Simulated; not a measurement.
According to r²SCAN (plane waves, PAW), Si$_{2}$W in the MoSi2 or CaC2 type structure (I4/mmm) relaxes to a = 3.212 Å, c = 7.807 Å. Against the elements it lies at -0.31 eV/atom, with no fitted shifts.

Electronic character: metallic (no gap).

Measured, for comparison: a (Å) 3.214 [temperature not stated; as given in Orest Pavlosiuk, Przemysław Wojciech Swatek, Jian-Ping Wang et al., Physical review. B. (2022), arXiv:2202.05362] against 3.212; c (Å) 7.831 [temperature not stated; as given in Orest Pavlosiuk, Przemysław Wojciech Swatek, Jian-Ping Wang et al., Physical review. B. (2022), arXiv:2202.05362] against 7.807; ΔH_f (eV/atom) -0.28 [room temperature; 298 K; as given in Amanda Wang, Ryan Kingsbury, Matthew McDermott et al., Scientific Reports (2021), doi:10.1038/s41598-021-94550-5] against -0.31. The calculation is for a static lattice.

Symmetry was held in the r²SCAN relaxation. No spin polarisation was allowed. The references are the lowest solids computed at this level, not always the standard phases. Scalar-relativistic: spin–orbit coupling is off unless named, which matters more the heavier the elements.

Potentials: the earlier of the program's two PAW sets. The files were generated under PBE; for other functionals the program regenerates the frozen cores, and for LDA and PBEsol the local potential too.
